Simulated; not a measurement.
We consider MgSiN2 (Pna2₁, No. 33), described by PBE-D3(BJ) (PAW).

Numerical settings: plane-wave cutoff 500 eV, 8×6×8 k mesh (along the axes of the cell as run), Fermi–Dirac smearing 0.05 eV, scalar-relativistic PAW data made under PBE.

Computed at the level's own relaxed cell.

### Question
What does this level give for the equilibrium volume per atom and band gap?

### Answer

- equilibrium volume per atom = 10.59 Å³/atom
- band gap = 4.19 eV (on the SCF k mesh)

Measured, for comparison: band gap 5.6 ± 0.2 eV (room temperature, not corrected to a static lattice, soft X-ray absorption and emission; as tabulated in Fang (2021), arXiv:2108.07545). Computed (rounded) less measured: band gap -1.41 eV.

Static lattice: no zero-point or thermal effects.

Computing time: roughly 11 core-minutes.

The program is an electronic-structure code.
